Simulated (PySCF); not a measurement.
# Tetrafluoroethylene (C₂F₄): NMR shifts, electronic excitations and K edges in gas and solvents

Aim: compute the NMR shifts, electronic excitations and K edges of Tetrafluoroethylene (C₂F₄) (`FC(F)=C(F)F`), and see what a dielectric continuum does where one was used.

Computed with PySCF 2.14.0, with density-fitted response routines of our own, on a single molecule, in the gas phase or a continuum. Atoms count from 0, in the outputs and in this text.

**Experimental background.**

From M. E. Harding, PhD thesis, Mainz 2008 (Harding, Lenhart, Auer, Gauss, JCP 2008, 128, 244111), for the gas: ¹⁹F shielding of F0, F2, F4, F5 330.4 ppm.

From NIST CCCBDB Release 22 (SRD 101), experimental dipoles, for the gas: dipole moment 0 D.

The results are compared with them further down.

### Step 1. Starting geometry

6 atoms, charge 0, multiplicity 1; geometry from: GFN2-xTB.

Bonds of the start (Å): F0–C1 1.32, C1–F2 1.32, C1–C3 1.33, C3–F4 1.32, C3–F5 1.32.

### Step 2. Relaxing the molecule at PBE0-D3(BJ)/def2-SVP

The job: settings as JSON, then the geometry in Å.

```
{"job": {"xc": "PBE0", "basis": "def2-SVP", "d3": "d3bj", "grid": 1, "kind": "geom"}, "charge": 0, "multiplicity": 1}
F     -1.607444    -0.596729     0.465765
C     -0.629634    -0.024823    -0.212556
F     -1.048963     0.490827    -1.353331
C      0.630883     0.025660     0.205139
F      1.049524    -0.490588     1.346250
F      1.608758     0.597645    -0.472841
```

What it wrote:

```text
step   0  E = -474.69410308  max force = 0.015532
step   1  E = -474.67645331  max force = 0.061523
step   2  E = -474.68492037  max force = 0.051293
step   3  E = -474.69388781  max force = 0.013900
step   4  E = -474.69365810  max force = 0.012775
step   5  E = -474.69487392  max force = 0.002578
step   6  E = -474.69489669  max force = 0.000689
step   7  E = -474.69489796  max force = 0.000197
optimisation converged
```

Wall time 25 s (1 thread, shared host).

Along the way: (the energy doesn't fall at every step)

| step | energy from step 0 (eV) | largest force component (eV/Å) |
| --- | --- | --- |
| 0 | 0.0000 | 0.7987 |
| 1 | 0.4803 | 3.1636 |
| 2 | 0.2499 | 2.6376 |
| 3 | 0.0059 | 0.7148 |
| 4 | 0.0121 | 0.6569 |
| 5 | -0.0210 | 0.1326 |
| 6 | -0.0216 | 0.0354 |
| 7 | -0.0216 | 0.0101 |

Close pairs (by a distance rule), those that changed most:

| bond | before (Å) | after (Å) | change (Å) |
| --- | --- | --- | --- |
| F0–C1 | 1.320 | 1.308 | -0.012 |
| C3–F4 | 1.321 | 1.309 | -0.012 |
| C3–F5 | 1.320 | 1.309 | -0.012 |
| C1–F2 | 1.320 | 1.309 | -0.011 |
| C1–C3 | 1.329 | 1.329 | +0.000 |

The next job starts from the end point, and lists it.

| at the end point | value |
| --- | --- |
| point group (found at 0.08 Å tolerance) | D2h |
| rotational constants (GHz, main isotopes) | 5.535, 3.255, 2.050 |
| dipole moment (D) | 0.00 |

### Step 3. NMR shieldings: PBE0/pcSseg-1 in chloroform

The job: settings as JSON, then the geometry in Å.

```
{"job": {"kind": "nmr", "xc": "PBE0", "basis": "pcSseg-1", "solvent": "chloroform", "pop": true}, "charge": 0, "multiplicity": 1}
F      1.735246     0.300967     0.086620
C      0.528358    -0.105230     0.387542
F      0.454808    -0.739806     1.530030
C     -0.525101     0.106244    -0.394866
F     -0.452527     0.740446    -1.537448
F     -1.731919    -0.300405    -0.093444
```

Method: GIAO PBE0/pcSseg-1 NMR shielding, non-relativistic, IEF-PCM chloroform.

What it wrote:

```text
coarse grid: 6520 points
cycle   1  E = -474.8607723324  dE =  1.166e+00  |g| = 7.925e-01  |ddm| = 2.345e+00
cycle   2  E = -474.7501837622  dE =  1.106e-01  |g| = 1.173e+00  |ddm| = 9.591e-01
cycle   3  E = -474.9599286282  dE = -2.097e-01  |g| = 5.517e-02  |ddm| = 6.087e-01
cycle   4  E = -474.9603339757  dE = -4.053e-04  |g| = 1.041e-02  |ddm| = 2.649e-02
cycle   5  E = -474.9603500590  dE = -1.608e-05  |g| = 2.278e-03  |ddm| = 7.522e-03
cycle   6  E = -474.9603512005  dE = -1.142e-06  |g| = 1.801e-04  |ddm| = 1.727e-03
final grid: 68832 points
cycle   7  E = -475.0194553078  dE = -3.018e-05  |g| = 4.500e-03  |ddm| = 1.312e-02
cycle   8  E = -475.0194518935  dE =  3.414e-06  |g| = 6.706e-03  |ddm| = 5.749e-03
cycle   9  E = -475.0194588179  dE = -6.924e-06  |g| = 2.476e-04  |ddm| = 3.213e-03
cycle  10  E = -475.0194588290  dE = -1.114e-08  |g| = 7.093e-05  |ddm| = 2.254e-04
cycle  11  E = -475.0194588299  dE = -8.907e-10  |g| = 7.420e-06  |ddm| = 4.794e-05
converged SCF energy = -475.0194588299

GIAO shielding tensors (ppm)
atom      isotropic    diamagn.    paramagn.     s11        s22        s33       span
  0 F      316.715     470.938    -154.223    289.630    294.177    366.338     76.707
  1 C       33.130     248.790    -215.660      4.142     28.424     66.824     62.682
  2 F      316.676     470.965    -154.289    289.935    293.770    366.322     76.387
  3 C       33.122     248.790    -215.669      4.146     28.398     66.821     62.675
  4 F      316.663     470.942    -154.280    289.839    293.894    366.254     76.415
  5 F      316.684     470.959    -154.275    289.751    293.985    366.314     76.563
```

It took 9.1 s on 1 thread, shared host.

The references, computed at this level on geometries of the same kind, shield at (ppm): ¹³C TMS 185.2, ¹⁹F CFCl3 179.6. Their shielding less the atom's gives the shift. The references are single molecules in the same continuum, so shifts against H2O, NH3, PH3, H3PO4 or CFCl3 are not on the usual liquid scales and can be off by tens of ppm. Atoms listed in one row are averaged.

| atoms | environment | σ (ppm) | δ (ppm) | measured |
| --- | --- | --- | --- | --- |
| C1, C3 | fully substituted alkene carbon | 33.1 | 152.0 | – |
| F0, F2, F4, F5 | vinylic fluorine | 316.7 | -137.1 | 330.4 (σ) |

Measured values: gas, 300 K; M. E. Harding, PhD thesis, Mainz 2008 (Harding, Lenhart, Auer, Gauss, JCP 2008, 128, 244111). (σ) marks an absolute shielding.

Charges from the same density, by scheme (e):

| atoms | Mulliken | IAO | Hirshfeld | ESP fit |
| --- | --- | --- | --- | --- |
| F0, F2, F4, F5 | -0.23 | -0.23 | -0.06 | -0.11 |
| C1, C3 | 0.46 | 0.46 | 0.12 | 0.23 |

Mayer bond orders: F0–C1 1.02, C1–F2 1.02, C1–C3 1.73, C3–F4 1.02, C3–F5 1.02.

### Step 4. NMR shieldings: PBE0/pcSseg-1 in dimethylsulfoxide

The job: settings as JSON, then the geometry in Å.

```
{"job": {"kind": "nmr", "xc": "PBE0", "basis": "pcSseg-1", "solvent": "dimethylsulfoxide", "pop": false}, "charge": 0, "multiplicity": 1}
F      1.735246     0.300967     0.086620
C      0.528358    -0.105230     0.387542
F      0.454808    -0.739806     1.530030
C     -0.525101     0.106244    -0.394866
F     -0.452527     0.740446    -1.537448
F     -1.731919    -0.300405    -0.093444
```

Method: GIAO PBE0/pcSseg-1 NMR shielding, non-relativistic, IEF-PCM dimethylsulfoxide.

What it wrote:

```text
coarse grid: 6520 points
cycle   1  E = -474.8622894747  dE =  1.164e+00  |g| = 7.880e-01  |ddm| = 2.345e+00
cycle   2  E = -474.7561603482  dE =  1.061e-01  |g| = 1.158e+00  |ddm| = 9.437e-01
cycle   3  E = -474.9603627174  dE = -2.042e-01  |g| = 5.502e-02  |ddm| = 5.977e-01
cycle   4  E = -474.9607644134  dE = -4.017e-04  |g| = 1.028e-02  |ddm| = 2.677e-02
cycle   5  E = -474.9607803953  dE = -1.598e-05  |g| = 2.250e-03  |ddm| = 7.580e-03
cycle   6  E = -474.9607815110  dE = -1.116e-06  |g| = 1.682e-04  |ddm| = 1.697e-03
final grid: 68832 points
cycle   7  E = -475.0198848095  dE = -3.019e-05  |g| = 4.491e-03  |ddm| = 1.310e-02
cycle   8  E = -475.0198814886  dE =  3.321e-06  |g| = 6.659e-03  |ddm| = 5.720e-03
cycle   9  E = -475.0198883137  dE = -6.825e-06  |g| = 2.495e-04  |ddm| = 3.178e-03
cycle  10  E = -475.0198883251  dE = -1.141e-08  |g| = 7.062e-05  |ddm| = 2.270e-04
cycle  11  E = -475.0198883260  dE = -8.857e-10  |g| = 7.104e-06  |ddm| = 4.758e-05
converged SCF energy = -475.0198883260

GIAO shielding tensors (ppm)
atom      isotropic    diamagn.    paramagn.     s11        s22        s33       span
  0 F      317.256     470.990    -153.734    290.331    294.579    366.859     76.528
  1 C       32.955     248.769    -215.814      3.954     28.072     66.840     62.886
  2 F      317.220     471.018    -153.797    290.637    294.178    366.846     76.209
  3 C       32.947     248.769    -215.822      3.958     28.045     66.838     62.880
  4 F      317.205     470.994    -153.790    290.540    294.297    366.778     76.238
  5 F      317.230     471.011    -153.782    290.455    294.393    366.841     76.385
```

It took 8.5 s on 1 thread, shared host.

Key values: δ C1 152.5, F0 -136.7 ppm (means over like atoms).

### Step 5. Nuclear shieldings: PBE0/pcSseg-1 in methanol

The job: settings as JSON, then the geometry in Å.

```
{"job": {"kind": "nmr", "xc": "PBE0", "basis": "pcSseg-1", "solvent": "methanol", "pop": false}, "charge": 0, "multiplicity": 1}
F      1.735246     0.300967     0.086620
C      0.528358    -0.105230     0.387542
F      0.454808    -0.739806     1.530030
C     -0.525101     0.106244    -0.394866
F     -0.452527     0.740446    -1.537448
F     -1.731919    -0.300405    -0.093444
```

Level: GIAO PBE0/pcSseg-1 NMR shielding, non-relativistic, IEF-PCM methanol.

What it wrote:

```text
coarse grid: 6520 points
cycle   1  E = -474.8622070960  dE =  1.164e+00  |g| = 7.883e-01  |ddm| = 2.345e+00
cycle   2  E = -474.7558408903  dE =  1.064e-01  |g| = 1.159e+00  |ddm| = 9.445e-01
cycle   3  E = -474.9603388216  dE = -2.045e-01  |g| = 5.503e-02  |ddm| = 5.983e-01
cycle   4  E = -474.9607407143  dE = -4.019e-04  |g| = 1.029e-02  |ddm| = 2.675e-02
cycle   5  E = -474.9607567013  dE = -1.599e-05  |g| = 2.251e-03  |ddm| = 7.577e-03
cycle   6  E = -474.9607578185  dE = -1.117e-06  |g| = 1.688e-04  |ddm| = 1.699e-03
final grid: 68832 points
cycle   7  E = -475.0198611612  dE = -3.019e-05  |g| = 4.492e-03  |ddm| = 1.310e-02
cycle   8  E = -475.0198578352  dE =  3.326e-06  |g| = 6.662e-03  |ddm| = 5.721e-03
cycle   9  E = -475.0198646657  dE = -6.831e-06  |g| = 2.494e-04  |ddm| = 3.180e-03
cycle  10  E = -475.0198646771  dE = -1.140e-08  |g| = 7.063e-05  |ddm| = 2.269e-04
cycle  11  E = -475.0198646780  dE = -8.852e-10  |g| = 7.120e-06  |ddm| = 4.760e-05
converged SCF energy = -475.0198646780

GIAO shielding tensors (ppm)
atom      isotropic    diamagn.    paramagn.     s11        s22        s33       span
  0 F      317.227     470.987    -153.761    290.292    294.557    366.830     76.538
  1 C       32.965     248.770    -215.805      3.964     28.091     66.839     62.875
  2 F      317.191     471.015    -153.824    290.599    294.155    366.817     76.219
  3 C       32.957     248.770    -215.814      3.969     28.065     66.837     62.868
  4 F      317.175     470.992    -153.816    290.501    294.275    366.749     76.248
  5 F      317.200     471.009    -153.809    290.417    294.370    366.812     76.395
```

Wall time 10 s (1 thread, shared host).

Key values: δ C1 152.5, F0 -136.7 ppm (means over like atoms).

### Step 6. Shielding tensors: WP04/pcSseg-1 in chloroform

The job: settings as JSON, then the geometry in Å.

```
{"job": {"kind": "nmr", "xc": "WP04", "basis": "pcSseg-1", "solvent": "chloroform", "pop": false}, "charge": 0, "multiplicity": 1}
F      1.735246     0.300967     0.086620
C      0.528358    -0.105230     0.387542
F      0.454808    -0.739806     1.530030
C     -0.525101     0.106244    -0.394866
F     -0.452527     0.740446    -1.537448
F     -1.731919    -0.300405    -0.093444
```

Level: GIAO WP04/pcSseg-1 NMR shielding, non-relativistic, IEF-PCM chloroform.

What it wrote:

```text
coarse grid: 6520 points
cycle   1  E = -483.5660846816  dE =  1.171e+00  |g| = 1.274e+00  |ddm| = 2.431e+00
cycle   2  E = -483.1072051607  dE =  4.589e-01  |g| = 2.154e+00  |ddm| = 1.633e+00
cycle   3  E = -483.7843905299  dE = -6.772e-01  |g| = 1.098e-01  |ddm| = 1.142e+00
cycle   4  E = -483.7869013624  dE = -2.511e-03  |g| = 2.562e-02  |ddm| = 8.616e-02
cycle   5  E = -483.7870429870  dE = -1.416e-04  |g| = 3.870e-03  |ddm| = 1.841e-02
cycle   6  E = -483.7870449387  dE = -1.952e-06  |g| = 3.913e-04  |ddm| = 1.632e-03
final grid: 68832 points
cycle   7  E = -483.8659020710  dE = -4.388e-05  |g| = 6.118e-03  |ddm| = 1.550e-02
cycle   8  E = -483.8658928362  dE =  9.235e-06  |g| = 1.004e-02  |ddm| = 7.448e-03
cycle   9  E = -483.8659075117  dE = -1.468e-05  |g| = 1.718e-04  |ddm| = 4.648e-03
cycle  10  E = -483.8659075162  dE = -4.472e-09  |g| = 5.186e-05  |ddm| = 1.522e-04
cycle  11  E = -483.8659075166  dE = -4.558e-10  |g| = 2.044e-05  |ddm| = 4.710e-05
converged SCF energy = -483.8659075166

GIAO shielding tensors (ppm)
atom      isotropic    diamagn.    paramagn.     s11        s22        s33       span
  0 F      308.215     473.722    -165.507    281.679    297.607    345.359     63.680
  1 C       16.550     250.018    -233.467    -12.991      7.756     54.886     67.877
  2 F      308.165     473.749    -165.584    281.274    297.910    345.311     64.037
  3 C       16.540     250.018    -233.478    -12.987      7.726     54.883     67.870
  4 F      308.156     473.726    -165.570    281.389    297.824    345.256     63.867
  5 F      308.179     473.743    -165.564    281.487    297.722    345.327     63.840
```

Wall time 8.4 s (1 thread, shared host).

Key values: δ C1 156.6, F0 -128.2 ppm (means over like atoms).

### Step 7. Shielding tensors: wB97X-D/pcSseg-1 in chloroform

The job: settings as JSON, then the geometry in Å.

```
{"job": {"kind": "nmr", "xc": "wB97X-D", "basis": "pcSseg-1", "solvent": "chloroform", "pop": false}, "charge": 0, "multiplicity": 1}
F      1.735246     0.300967     0.086620
C      0.528358    -0.105230     0.387542
F      0.454808    -0.739806     1.530030
C     -0.525101     0.106244    -0.394866
F     -0.452527     0.740446    -1.537448
F     -1.731919    -0.300405    -0.093444
```

Level: GIAO wB97X-D/pcSseg-1 NMR shielding, non-relativistic, IEF-PCM chloroform.

What it wrote:

```text
coarse grid: 6520 points
cycle   1  E = -475.1394974479  dE =  1.234e+00  |g| = 9.093e-01  |ddm| = 2.302e+00
cycle   2  E = -475.1166109132  dE =  2.289e-02  |g| = 1.059e+00  |ddm| = 9.016e-01
cycle   3  E = -475.2810551178  dE = -1.644e-01  |g| = 6.473e-02  |ddm| = 4.799e-01
cycle   4  E = -475.2816334056  dE = -5.783e-04  |g| = 1.234e-02  |ddm| = 3.668e-02
cycle   5  E = -475.2816677053  dE = -3.430e-05  |g| = 1.882e-03  |ddm| = 1.112e-02
cycle   6  E = -475.2816687963  dE = -1.091e-06  |g| = 3.931e-04  |ddm| = 2.057e-03
final grid: 68832 points
cycle   7  E = -475.3413546110  dE = -9.153e-05  |g| = 7.907e-03  |ddm| = 2.875e-02
cycle   8  E = -475.3413552787  dE = -6.677e-07  |g| = 7.813e-03  |ddm| = 8.383e-03
cycle   9  E = -475.3413626835  dE = -7.405e-06  |g| = 7.025e-04  |ddm| = 3.338e-03
cycle  10  E = -475.3413627770  dE = -9.354e-08  |g| = 1.715e-04  |ddm| = 5.225e-04
cycle  11  E = -475.3413627832  dE = -6.219e-09  |g| = 1.362e-05  |ddm| = 1.417e-04
cycle  12  E = -475.3413627833  dE = -1.188e-10  |g| = 4.530e-06  |ddm| = 2.589e-05
converged SCF energy = -475.3413627833

GIAO shielding tensors (ppm)
atom      isotropic    diamagn.    paramagn.     s11        s22        s33       span
  0 F      321.402     471.219    -149.817    296.124    296.330    371.751     75.627
  1 C       32.511     248.906    -216.395      1.501     28.939     67.092     65.591
  2 F      321.363     471.245    -149.882    295.927    296.429    371.733     75.806
  3 C       32.503     248.906    -216.403      1.505     28.913     67.090     65.584
  4 F      321.351     471.223    -149.872    296.052    296.333    371.669     75.617
  5 F      321.370     471.240    -149.870    296.135    296.248    371.727     75.591
```

It took 11 s on 1 thread, shared host.

This run: δ C1 152.8, F0 -131.9 ppm (means over like atoms).

### Step 8. Excited states and response: CAM-B3LYP/def2-SVPD

The job: settings as JSON, then the geometry in Å.

```
{"job": {"kind": "uv", "xc": "CAM-B3LYP", "basis": "def2-SVPD", "dynamic": true, "nstates": 6, "ntriplets": 0}, "charge": 0, "multiplicity": 1}
F      1.735246     0.300967     0.086620
C      0.528358    -0.105230     0.387542
F      0.454808    -0.739806     1.530030
C     -0.525101     0.106244    -0.394866
F     -0.452527     0.740446    -1.537448
F     -1.731919    -0.300405    -0.093444
```

Method: TDDFT CAM-B3LYP/def2-SVPD, vertical, gas phase, core orbitals frozen in the response.

What it wrote:

```text
coarse grid: 6520 points
cycle   1  E = -474.8777996751  dE =  1.201e+00  |g| = 8.391e-01  |ddm| = 2.940e+00
cycle   2  E = -474.8254563136  dE =  5.234e-02  |g| = 1.058e+00  |ddm| = 1.497e+00
cycle   3  E = -475.0036233743  dE = -1.782e-01  |g| = 7.517e-02  |ddm| = 7.533e-01
cycle   4  E = -475.0044513559  dE = -8.280e-04  |g| = 1.339e-02  |ddm| = 6.607e-02
cycle   5  E = -475.0044912447  dE = -3.989e-05  |g| = 2.133e-03  |ddm| = 1.823e-02
cycle   6  E = -475.0044925069  dE = -1.262e-06  |g| = 2.655e-04  |ddm| = 3.411e-03
final grid: 68832 points
cycle   7  E = -475.0649539197  dE = -2.151e-05  |g| = 3.730e-03  |ddm| = 3.615e-02
cycle   8  E = -475.0649530592  dE =  8.605e-07  |g| = 4.454e-03  |ddm| = 5.107e-03
cycle   9  E = -475.0649559954  dE = -2.936e-06  |g| = 2.105e-04  |ddm| = 2.733e-03
cycle  10  E = -475.0649560042  dE = -8.819e-09  |g| = 6.168e-05  |ddm| = 3.078e-04
cycle  11  E = -475.0649560052  dE = -9.625e-10  |g| = 8.472e-06  |ddm| = 8.474e-05
converged SCF energy = -475.0649560052

Static polarisability (au): isotropic 28.994, principal 20.651 28.456 37.874

Singlet excitations
state   eV       nm        f      main configurations
  1   6.6779    185.7   0.01478   H->L 0.97
  2   7.0882    174.9   0.00000   H->L+3 0.82, H->L+7 0.17
  3   7.9561    155.8   0.00000   H->L+2 0.95
  4   8.2980    149.4   0.42034   H->L+1 0.96
  5   9.2476    134.1   0.00000   H->L+4 0.99
  6   9.8084    126.4   0.00000   H->L+7 0.80, H->L+3 0.17
```

Wall time 14 s (1 thread, shared host).

The orbitals next to the gap, with their largest atomic shares:

| orbital | eV | atoms |
| --- | --- | --- |
| HOMO−3 | -14.98 | F2 24 %, F0 24 %, F4 24 % |
| HOMO−2 | -14.73 | F2 20 %, F4 20 %, F5 20 % |
| HOMO−1 | -14.40 | F5 25 %, F2 25 %, F4 25 % |
| HOMO | -9.17 | C3 28 %, C1 28 %, F0 11 % |
| LUMO | 0.90 | C1 34 %, C3 34 %, F0 8 % |
| LUMO+1 | 1.70 | C1 32 %, C3 32 %, F4 9 % |
| LUMO+2 | 1.88 | F4 18 %, F2 18 %, F0 18 % |

With each of the 6 states as a Gaussian band of 0.4 eV half-width at 1/e, the curve within the window shown has maxima at 186 nm (ε 600), 150 nm (ε 17,000) L/(mol cm). Beyond the last state computed it falls off for lack of states. The curve at chosen wavelengths:

| nm | ε (L/mol/cm) |
| --- | --- |
| 123 | 0 |
| 126 | 0 |
| 129 | 0 |
| 133 | 18 |
| 136 | 203 |
| 139 | 1275 |
| 142 | 4678 |
| 146 | 12776 |
| 149 | 16829 |
| 152 | 15494 |
| 155 | 10384 |
| 159 | 3954 |
| 162 | 1445 |
| 165 | 433 |
| 168 | 128 |
| 172 | 106 |
| 175 | 200 |
| 178 | 340 |
| 181 | 483 |
| 185 | 593 |
| 188 | 580 |
| 191 | 494 |
| 194 | 372 |
| 198 | 215 |
| 201 | 126 |
| 204 | 68 |

Ground-state properties from the same run:

| property | computed | measured |
| --- | --- | --- |
| dipole moment (D) | 0.00 | 0.00 |
| polarisability (Å³) | 4.30 | – |
| HOMO–LUMO gap (eV) | 10.07 | – |
| −ε(HOMO) (eV) | 9.17 | – |
| C6 with itself (au) | 460 | – |

Measured: gas; NIST CCCBDB Release 22 (SRD 101), experimental dipoles.

### Step 9. Excited states and response: CAM-B3LYP/def2-SVPD in chloroform

The job: settings as JSON, then the geometry in Å.

```
{"job": {"kind": "uv", "xc": "CAM-B3LYP", "basis": "def2-SVPD", "solvent": "chloroform", "nstates": 6, "ntriplets": 0}, "charge": 0, "multiplicity": 1}
F      1.735246     0.300967     0.086620
C      0.528358    -0.105230     0.387542
F      0.454808    -0.739806     1.530030
C     -0.525101     0.106244    -0.394866
F     -0.452527     0.740446    -1.537448
F     -1.731919    -0.300405    -0.093444
```

Method: TDDFT CAM-B3LYP/def2-SVPD, vertical, IEF-PCM chloroform (non-equilibrium linear response), core orbitals frozen in the response.

What it wrote:

```text
coarse grid: 6520 points
cycle   1  E = -474.8821500261  dE =  1.196e+00  |g| = 8.271e-01  |ddm| = 2.941e+00
cycle   2  E = -474.8391381030  dE =  4.301e-02  |g| = 1.020e+00  |ddm| = 1.461e+00
cycle   3  E = -475.0048331357  dE = -1.657e-01  |g| = 7.555e-02  |ddm| = 7.257e-01
cycle   4  E = -475.0056724100  dE = -8.393e-04  |g| = 1.268e-02  |ddm| = 6.765e-02
cycle   5  E = -475.0057098037  dE = -3.739e-05  |g| = 2.052e-03  |ddm| = 1.803e-02
cycle   6  E = -475.0057109957  dE = -1.192e-06  |g| = 2.306e-04  |ddm| = 3.314e-03
final grid: 68832 points
cycle   7  E = -475.0661672524  dE = -2.151e-05  |g| = 3.740e-03  |ddm| = 3.610e-02
cycle   8  E = -475.0661664285  dE =  8.239e-07  |g| = 4.441e-03  |ddm| = 5.135e-03
cycle   9  E = -475.0661693479  dE = -2.919e-06  |g| = 1.924e-04  |ddm| = 2.697e-03
cycle  10  E = -475.0661693555  dE = -7.630e-09  |g| = 5.752e-05  |ddm| = 3.052e-04
cycle  11  E = -475.0661693563  dE = -8.545e-10  |g| = 8.279e-06  |ddm| = 8.060e-05
converged SCF energy = -475.0661693563

Static polarisability (au): isotropic 33.353, principal 23.619 32.348 44.093

Singlet excitations
state   eV       nm        f      main configurations
  1   6.6428    186.6   0.01620   H->L 0.96
  2   7.0443    176.0   0.00000   H->L+3 0.80, H->L+7 0.19
  3   7.8836    157.3   0.00000   H->L+2 0.95
  4   8.1344    152.4   0.48340   H->L+1 0.97
  5   9.2319    134.3   0.00000   H->L+4 0.99
  6   9.6776    128.1   0.00000   H->L+7 0.79, H->L+3 0.18
```

Wall time 12 s (1 thread, shared host).

Key values: HOMO -9.01 eV, LUMO 1.03 eV; lowest singlet 6.64 eV.

(Part 1 of 2 ends here.)
